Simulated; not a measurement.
# ClFHSi− (SMILES F[SiH-]Cl): single points off equilibrium

The atoms stand at a structure displaced at random from a GFN2-xTB minimum. How far do the functionals agree with CCSD(T) there?

Computed with an electronic-structure code, Gaussian basis. Level: single points in def2-TZVPPD.

Cores are frozen in the correlated methods.

## Step 1: The system as given

4 atoms, charge -1, spin multiplicity 1.

Atoms are counted from 1 here; the program's logs count them from 0.

Bond lengths: F1–Si2 1.656 Å, Si2–Cl3 2.287 Å, Si2–H4 1.460 Å. Angles: F1–Si2–Cl3 102.2°, F1–Si2–H4 96.2°, Cl3–Si2–H4 95.9°.

Geometry (Å):

```
F    -1.1101   -0.3053    0.9870
Si   -0.4092   -0.3799   -0.5111
Cl    1.8155   -0.5113    0.0015
H    -0.4218    1.0582   -0.7626
```

## Step 2: CCSD(T)/def2-TZVPPD

Contents of run/in.yaml:

```yaml
crystal:
  periodic: [false, false, false]
  atoms:
    - {symbol: F, position_ang: [-1.110100, -0.305300, 0.987000]}
    - {symbol: Si, position_ang: [-0.409200, -0.379900, -0.511100]}
    - {symbol: Cl, position_ang: [1.815500, -0.511300, 0.001500]}
    - {symbol: H, position_ang: [-0.421800, 1.058200, -0.762600]}
basis:
  gaussian: {orbitals: "def2-TZVPPD.json"}
total_charge: -1
correlation: {method: ccsd_t}
output: {forces: true}
```

The basis file named in the input lies beside it (Basis Set Exchange, JSON).

No record of the launch command was kept for these runs.

The program printed (excerpt; [...] marks lines left out):

```text
Functional definition: HF
  name "HF"
  cite "Fock, Z. Phys. 61, 126 (1930) doi:10.1007/BF01340294"
  parent pbe
[...]
926 factors; integrals over basis functions are off by at most 8.2e-4 eV
[...]
mean field -23092.43095676 eV, -848.6311850492 hartree, gradient 8.0e-6 eV, S^2 0.000000; 0 other end points of the search recorded, 0 dependent functions left out
11 core orbitals not correlated: weight in the atoms' cores, before any rotation towards them, 1.000 or more for the frozen orbitals, at most 0.000 for the correlated occupied ones
reference -23092.43095676 eV, -848.6311850492 hartree; 10, 10 occupied and 135, 135 virtual orbitals, 926 factors
second order -15.55352004 eV of doubles, -0.00000000 eV of singles
cycle   1  -15.90344499 eV  change   -3.5e-1 eV  update   9.0e-2
[...]
cycle  12  -16.34137224 eV  change   -5.0e-6 eV  update   4.0e-6
perturbative correction -0.61214155 eV, -0.0224957870 hartree
[...]
Total energy: -23109.38447055 eV, -849.2542151895 hartree
Atom 0 at    -1.110100    -0.305300     0.987000 Å, force     0.032045     0.056766     0.512892 eV/Å
Atom 1 at    -0.409200    -0.379900    -0.511100 Å, force     0.019217    -1.530570    -0.489518 eV/Å
Atom 2 at     1.815500    -0.511300     0.001500 Å, force    -0.281701     0.191819     0.091558 eV/Å
Atom 3 at    -0.421800     1.058200    -0.762600 Å, force     0.230440     1.281985    -0.114932 eV/Å
Dipole moment:     0.085755     0.140506     0.185822 e Å
```

Run time: 50 s. Hardware: 4 threads, shared host; peak memory 1.9 GiB.

## Step 3: PBE0-D4/def2-TZVPPD

run/in.yaml, as its differences from that of step 2:

```diff
@@ -10,3 +10,3 @@
 total_charge: -1
-correlation: {method: ccsd_t}
-output: {forces: true}
+hamiltonian: {xc: pbe0, dispersion: d4}
+output: {forces: true, orbitals: {seedname: orbitals}}
```

The log in run was not kept; the run's report gives a total energy of -23128.797011 eV.

Run time: 1.2 s. Hardware: 4 threads, shared host; peak memory 0.3 GiB.

## Step 4: wB97M-V/def2-TZVPPD

run/in.yaml, as its differences from that of step 3:

```diff
@@ -10,3 +10,3 @@
 total_charge: -1
-hamiltonian: {xc: pbe0, dispersion: d4}
-output: {forces: true, orbitals: {seedname: orbitals}}
+hamiltonian: {xc: {name: wB97M-V}}
+output: {forces: true}
```

The log in run was not kept; the run's report gives a total energy of -23137.082686 eV.

Wall time 3.7 s (4 threads, shared host); peak memory 0.39 GiB.

## Step 5: r2SCAN-D4/def2-TZVPPD

run/in.yaml, as its differences from that of step 4:

```diff
@@ -10,3 +10,3 @@
 total_charge: -1
-hamiltonian: {xc: {name: wB97M-V}}
+hamiltonian: {xc: r2scan, dispersion: d4}
 output: {forces: true}
```

The program printed (excerpt; [...] marks lines left out):

```text
Functional definition: r2SCAN
  name "r2SCAN"
  cite "Furness, Kaplan, Ning, Perdew & Sun, J. Phys. Chem. Lett. 11, 8208 (2020) doi:10.1021/acs.jpclett.0c02405"
  cite "Furness, Kaplan, Ning, Perdew & Sun, J. Phys. Chem. Lett. 11, 9248 (2020) doi:10.1021/acs.jpclett.0c03077"
  parent r2scan
[...]
885 factors; their error is unknown
[...]
mean field -23136.08382584 eV, -850.2353983989 hartree, gradient 1.8e-5 eV, S^2 0.000000; 0 other end points of the search recorded, 0 dependent functions left out
[...]
reference -23136.08384253 eV, -850.2353990122 hartree; 21, 21 occupied and 135, 135 virtual orbitals, 885 factors
Total energy: -23136.10384028 eV, -850.2361339160 hartree
Atom 0 at    -1.110100    -0.305300     0.987000 Å, force     0.034604     0.062786     0.467565 eV/Å
Atom 1 at    -0.409200    -0.379900    -0.511100 Å, force     0.041134    -1.658658    -0.413710 eV/Å
Atom 2 at     1.815500    -0.511300     0.001500 Å, force    -0.298651     0.190636     0.075862 eV/Å
Atom 3 at    -0.421800     1.058200    -0.762600 Å, force     0.222913     1.405235    -0.129718 eV/Å
Dipole moment:     0.107721     0.152824     0.218751 e Å
```

Wall time 1.9 s (4 threads, shared host); peak memory 0.19 GiB.

## Step 6: PBE-D4/def2-TZVPPD

run/in.yaml, as its differences from that of step 5:

```diff
@@ -10,3 +10,3 @@
 total_charge: -1
-hamiltonian: {xc: r2scan, dispersion: d4}
+hamiltonian: {xc: pbe, dispersion: d4}
 output: {forces: true}
```

The program printed (excerpt; [...] marks lines left out):

```text
Functional definition: PBE
  name "PBE"
  cite "Perdew, Burke & Ernzerhof, Phys. Rev. Lett. 77, 3865 (1996) doi:10.1103/PhysRevLett.77.3865"
[... 1 set-up line as earlier in the session ...]
[...]
885 factors; their error is unknown
[...]
mean field -23127.06455479 eV, -849.9039463012 hartree, gradient 4.5e-5 eV, S^2 0.000000; 0 other end points of the search recorded, 0 dependent functions left out
[...]
reference -23127.06459998 eV, -849.9039479619 hartree; 21, 21 occupied and 135, 135 virtual orbitals, 885 factors
Total energy: -23127.15748804 eV, -849.9073615350 hartree
Atom 0 at    -1.110100    -0.305300     0.987000 Å, force    -0.232223     0.082812     0.931260 eV/Å
Atom 1 at    -0.409200    -0.379900    -0.511100 Å, force     0.155182    -1.843617    -0.841225 eV/Å
Atom 2 at     1.815500    -0.511300     0.001500 Å, force    -0.135329     0.172573     0.080862 eV/Å
Atom 3 at    -0.421800     1.058200    -0.762600 Å, force     0.212370     1.588232    -0.170896 eV/Å
Dipole moment:     0.091333     0.138103     0.201765 e Å
```

It took 0.9 s on 4 threads, shared host; peak memory 0.17 GiB.

## Step 7: r2SCANh-D4/def2-TZVPPD

run/in.yaml, as its differences from that of step 6:

```diff
@@ -10,3 +10,3 @@
 total_charge: -1
-hamiltonian: {xc: pbe, dispersion: d4}
+hamiltonian: {xc: {name: r2SCANh}, dispersion: d4}
 output: {forces: true}
```

The log in run was not kept; the run's report gives a total energy of -23135.864642 eV.

It took 2.1 s on 4 threads, shared host; peak memory 0.32 GiB.

## Step 8: revPBE-D4/def2-TZVPPD

run/in.yaml, as its differences from that of step 7:

```diff
@@ -10,3 +10,3 @@
 total_charge: -1
-hamiltonian: {xc: {name: r2SCANh}, dispersion: d4}
+hamiltonian: {xc: {name: revPBE}, dispersion: d4}
 output: {forces: true}
```

The log in run was not kept; the run's report gives a total energy of -23134.159093 eV.

Wall time 0.9 s (4 threads, shared host); peak memory 0.17 GiB.

## Step 9: Comparison

| method | RMS force component (eV/Å) | RMS error against CCSD(T) (eV/Å) | angle to CCSD(T) forces (°) |
| --- | --- | --- | --- |
| CCSD(T) | 0.625 | reference | reference |
| PBE0-D4 | 0.667 | 0.072 | 5.2 |
| wB97M-V | 0.645 | 0.039 | 3.0 |
| r2SCAN-D4 | 0.666 | 0.058 | 3.7 |
| PBE-D4 | 0.802 | 0.225 | 11.2 |
| r2SCANh-D4 | 0.638 | 0.086 | 7.7 |
| revPBE-D4 | 0.840 | 0.283 | 14.6 |

What each level took, beside its miss in the forces (shared host):

| method | time | RMS force error (eV/Å) |
| --- | --- | --- |
| CCSD(T) | 50 s | 0 |
| PBE0-D4 | 1.2 s | 0.072 |
| wB97M-V | 3.7 s | 0.039 |
| r2SCAN-D4 | 1.9 s | 0.058 |
| PBE-D4 | 0.9 s | 0.225 |
| r2SCANh-D4 | 2.1 s | 0.086 |
| revPBE-D4 | 0.9 s | 0.283 |

## Step 10: What came out

```
              quantity                                                                                                value
   RMS force component                                                                 0.625 to 0.840 eV/Å over the methods
       RMS force error  PBE0-D4 0.072, wB97M-V 0.039, r2SCAN-D4 0.058, PBE-D4 0.225, r2SCANh-D4 0.086, revPBE-D4 0.283 eV/Å
HOMO and LUMO, PBE0-D4                                                                                    -0.43 and 3.99 eV
         T1 diagnostic                                                                                                0.012
```

In words: On forces the order runs from wB97M-V to revPBE-D4. Frozen-core CCSD(T) forces in triple zeta carry basis errors of their own, and this is one geometry, so small gaps rank nothing.
